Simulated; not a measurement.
# AlSiH (singlet): correlated methods under varied settings at distance Si1–Al2 = 4.863 Å

Aim: run AlSiH (singlet) at one geometry under a spread of methods and options, and see what each costs and gives.

Method: the settings change from run to run; program: unnamed code, Gaussian basis.

22 further runs of the same task are left out: 4 for a known fault of the program, 1 for a mislabelled method, 12 that didn't finish, 5 set aside as unsound or not needed.

## 1. The geometry

The geometry derives from a PBE0/def2-TZVP stationary point (not a proven minimum). One bond is set to the value named and the two fragments are kept rigid.

3 atoms, charge 0, spin multiplicity 1.

Atoms are counted from 1 here; the program's logs count them from 0.

Bond lengths: Si1–H3 1.545 Å.

## 2. CCSDT on RHF/def2-mTZVP

Contents of in.yaml:

```yaml
crystal:
  periodic: [false, false, false]
  atoms:
    - {symbol: Si, position_ang: [0.000000, -0.556232, 1.710623]}
    - {symbol: Al, position_ang: [0.000000, -0.408559, -3.150135]}
    - {symbol: H, position_ang: [0.000000, 0.964791, 1.439512]}
basis:
  gaussian: {orbitals: def2-mTZVP, point_charges: [{charge: -1.00, position_ang: [4.366, 0.955, 0.269]}]}
magnetization: {spin_polarized: false}
correlation: {method: ccsdt, electrons: outside_noble_gas, diis_vectors: 4}
output: {forces: true}
```

Started as:

```
> dft run in.yaml --threads 1 --pin off --events-out ev --progress --plain --max-ram 2393MiB
```

The log of the run, shortened:

```text
Functional definition: HF
  name "HF"
  cite "Fock, Z. Phys. 61, 126 (1930) doi:10.1007/BF01340294"
  parent pbe
[...]
675 factors; integrals over basis functions are off by at most 2.4e-7 eV
[...]
mean field -14455.85729988 eV, -531.2429572386 hartree, gradient 8.3e-6 eV, S^2 0.000000; 8 other end points of the search recorded, 0 dependent functions left out; unrestricted orbitals would lower it
[...]
determinant -14455.85729988 eV, -531.2429572386 hartree, with singles and doubles -14460.44907176 eV, -531.4117017427 hartree
determinant -14454.22374054 eV, -531.1829250401 hartree, with singles and doubles -14459.35142614 eV, -531.3713640102 hartree
unrestricted determinant -14457.60509888 eV, -531.3071876671 hartree, S^2 1.0106
10 core orbitals not correlated: weight in the atoms' cores, before any rotation towards them, 1.000 or more for the frozen orbitals, at most 0.000 for the correlated occupied ones
reference -14455.85729988 eV, -531.2429572386 hartree; 4, 4 occupied and 33, 33 virtual orbitals, 675 factors
second order -3.13558820 eV of doubles, -0.00000000 eV of singles
cycle   1  -3.56449790 eV  change   -8.7e-1 eV  update   1.5e-1
[...]
cycle 179  -4.89572065 eV  change    2.7e-8 eV  update   3.7e-7
WARN: these amplitudes may be one of several solutions (largest doubles amplitude 0.71, level shift 2.06 eV)
[...]
Total energy: -14460.75302053 eV, -531.4228716539 hartree
Atom 0 at     0.000000    -0.556232     1.710623 Å, force     0.128127     0.232752    -0.239668 eV/Å
Atom 1 at     0.000000    -0.408559    -3.150135 Å, force     0.036849     0.006593     0.193820 eV/Å
Atom 2 at     0.000000     0.964791     1.439512 Å, force    -0.061571    -0.183350     0.048905 eV/Å
Dipole moment:     0.182830     0.101816    -0.007536 e Å
```

Wall time 44 s (1 thread of AMD EPYC 9R45, shared host).

From the report: correlation -4.8957 eV; T1 0.083; largest double amplitude 0.71. The report flags that the cluster equations may have other roots.

## 3. MP2 on UHF/aug-cc-pVDZ

Contents of in.yaml:

```yaml
crystal:
  periodic: [false, false, false]
  atoms:
    - {symbol: Si, position_ang: [0.000000, -0.556232, 1.710623]}
    - {symbol: Al, position_ang: [0.000000, -0.408559, -3.150135]}
    - {symbol: H, position_ang: [0.000000, 0.964791, 1.439512]}
basis:
  gaussian: {orbitals: aug-cc-pVDZ}
magnetization: {spin_polarized: true, initial_magnetization: 0}
hamiltonian: {pseudopotentials: {relativity: scalar}}
correlation: {method: mp2, electrons: outside_noble_gas}
output: {forces: true}
```

The command is unchanged.

The log of the run, shortened:

```text
Functional definition: HF
  name "HF"
  cite "Fock, Z. Phys. 61, 126 (1930) doi:10.1007/BF01340294"
  parent pbe
[...]
636 factors; integrals over basis functions are off by at most 1.0e-3 eV
[...]
mean field -14483.12846151 eV, -532.2451539436 hartree, gradient 1.2e-6 eV, S^2 1.049759; 23 other end points of the search recorded, 0 dependent functions left out
10 core orbitals not correlated: weight in the atoms' cores, before any rotation towards them, 1.000 or more for the frozen orbitals, at most 0.000 for the correlated occupied ones
reference -14483.12846151 eV, -532.2451539436 hartree; 4, 4 occupied and 49, 49 virtual orbitals, 636 factors
second order -2.71885331 eV of doubles, -0.00000000 eV of singles
[...]
Total energy: -14485.84731483 eV, -532.3450699600 hartree
Relativity: scalar
Atom 0 at     0.000000    -0.556232     1.710623 Å, force     0.000000     0.096233    -0.131262 eV/Å
Atom 1 at     0.000000    -0.408559    -3.150135 Å, force     0.000000    -0.000589     0.124411 eV/Å
Atom 2 at     0.000000     0.964791     1.439512 Å, force    -0.000000    -0.095644     0.006851 eV/Å
Dipole moment:    -0.000000     0.028268    -0.224959 e Å
```

Wall time 6 s (1 thread of AMD EPYC 9R45, shared host).

From the report: ⟨S²⟩ of the determinant 1.050 (pure singlet: 0.00). The determinant is far from a pure spin state, so its energy mixes those of several spin states (harmless only where they are near-degenerate, as at dissociation).

## 4. MP2 on UHF/6-31G*

in.yaml, as its differences from that of step 3:

```diff
@@ -7,6 +7,8 @@
 basis:
-  gaussian: {orbitals: aug-cc-pVDZ}
+  gaussian: {orbitals: "6-31G*"}
 magnetization: {spin_polarized: true, initial_magnetization: 0}
 hamiltonian: {pseudopotentials: {relativity: scalar}}
-correlation: {method: mp2, electrons: outside_noble_gas}
+correlation: {method: mp2, electrons: valence}
+accuracy: high
+scf: {lower_state_search: full}
 output: {forces: true}
```

Same command.

The log of the run, shortened:

```text
Functional definition: HF
  name "HF"
  cite "Fock, Z. Phys. 61, 126 (1930) doi:10.1007/BF01340294"
  parent pbe
[...]
653 factors; integrals over basis functions are off by at most 5.2e-9 eV
[...]
mean field -14482.19033788 eV, -532.2106785358 hartree, gradient 1.0e-8 eV, S^2 1.023520; 25 other end points of the search recorded, 0 dependent functions left out
10 core orbitals not correlated: weight in the atoms' cores, before any rotation towards them, 1.000 or more for the frozen orbitals, at most 0.000 for the correlated occupied ones
reference -14482.19033788 eV, -532.2106785358 hartree; 4, 4 occupied and 26, 26 virtual orbitals, 653 factors
second order -2.25583493 eV of doubles, -0.00000000 eV of singles
[...]
Total energy: -14484.44617280 eV, -532.2935789402 hartree
Relativity: scalar
Atom 0 at     0.000000    -0.556232     1.710623 Å, force    -0.000000     0.269461    -0.149854 eV/Å
Atom 1 at     0.000000    -0.408559    -3.150135 Å, force     0.000000    -0.003428     0.101315 eV/Å
Atom 2 at     0.000000     0.964791     1.439512 Å, force     0.000000    -0.266033     0.048538 eV/Å
Dipole moment:     0.000000     0.082132    -0.166868 e Å
```

It took 2.9 s on 1 thread of AMD EPYC 9R45, shared host.

From the report: ⟨S²⟩ of the determinant 1.024 (pure singlet: 0.00). The determinant is far from a pure spin state, so its energy mixes those of several spin states (harmless only where they are near-degenerate, as at dissociation).

## 5. BCCD(T) on UHF/def2-SVPD

Contents of in.yaml:

```yaml
crystal:
  periodic: [false, false, false]
  atoms:
    - {symbol: Si, position_ang: [0.000000, -0.556232, 1.710623]}
    - {symbol: Al, position_ang: [0.000000, -0.408559, -3.150135]}
    - {symbol: H, position_ang: [0.000000, 0.964791, 1.439512]}
basis:
  gaussian: {orbitals: def2-SVPD}
magnetization: {spin_polarized: true, initial_magnetization: 0}
correlation: {method: bccd_t, electrons: outside_noble_gas}
```

The command is unchanged.

The log of the run, shortened:

```text
Functional definition: HF
  name "HF"
  cite "Fock, Z. Phys. 61, 126 (1930) doi:10.1007/BF01340294"
  parent pbe
[...]
523 factors; integrals over basis functions are off by at most 9.5e-4 eV
[...]
mean field -14452.76623318 eV, -531.1293626324 hartree, gradient 2.0e-6 eV, S^2 1.056837; 36 other end points of the search recorded, 0 dependent functions left out
determinant -14452.76623318 eV, -531.1293626324 hartree, with singles and doubles -14456.60359528 eV, -531.2703830886 hartree
determinant -14452.71040942 eV, -531.1273111472 hartree, with singles and doubles -14456.54724938 eV, -531.2683124151 hartree
determinant -14452.69849198 eV, -531.1268731894 hartree, with singles and doubles -14456.55154322 eV, -531.2684702106 hartree
determinant -14452.69849178 eV, -531.1268731820 hartree, with singles and doubles -14456.55167294 eV, -531.2684749777 hartree
[...]
determinant -14452.66821730 eV, -531.1257606154 hartree, with singles and doubles -14456.48264897 eV, -531.2659383937 hartree
determinant -14452.66359543 eV, -531.1255907646 hartree, with singles and doubles -14456.47832831 eV, -531.2657796126 hartree
determinant -14452.66335183 eV, -531.1255818126 hartree, with singles and doubles -14456.47856985 eV, -531.2657884888 hartree
10 core orbitals not correlated: weight in the atoms' cores, before any rotation towards them, 1.000 or more for the frozen orbitals, at most 0.000 for the correlated occupied ones
reference -14452.76623318 eV, -531.1293626324 hartree; 4, 4 occupied and 42, 42 virtual orbitals, 523 factors
second order -2.70276143 eV of doubles, -0.00000000 eV of singles
cycle   1  -3.81702933 eV  change   -2.0e-4 eV  update   5.7e-3
[...]
cycle  20  -3.81084118 eV  change    2.7e-7 eV  update   7.5e-6
perturbative correction -0.09042911 eV, -0.0033232084 hartree
Total energy: -14456.66750346 eV, -531.2727316710 hartree
```

It took 28 s on 1 thread of AMD EPYC 9R45, shared host.

From the report: ⟨S²⟩ of the determinant 1.057 (pure singlet: 0.00); correlation -3.9013 eV; largest double amplitude 0.11. The determinant is far from a pure spin state, so its energy mixes those of several spin states (harmless only where they are near-degenerate, as at dissociation).

## 6. All runs side by side

 † marks a result that the program doubts.

```csv
level,correlated,functions,energy (eV),time
CCSDT on RHF/def2-mTZVP (beside a point charge) †,outside noble gas,47,-14460.7530,44 s
MP2 on UHF/aug-cc-pVDZ (relativity set),outside noble gas,63,-14485.8473,6 s
MP2 on UHF/6-31G* (relativity set),valence,40,-14484.4462,2.9 s
BCCD(T) on UHF/def2-SVPD,outside noble gas,56,-14456.6675,28 s
```

## 7. Results

| quantity | value |
| --- | --- |
| runs | 4 |
| quickest | MP2 on UHF/6-31G* (relativity set), 2.9 s |
| slowest | CCSDT on RHF/def2-mTZVP (beside a point charge) †, 44 s |

**Reading.** Total energies in different bases, with other cores or another treatment of relativity can't be set against each other. CCSDT on RHF/def2-mTZVP (beside a point charge) † took 15 times as long as MP2 on UHF/6-31G* (relativity set); the jobs differ in more than the method.
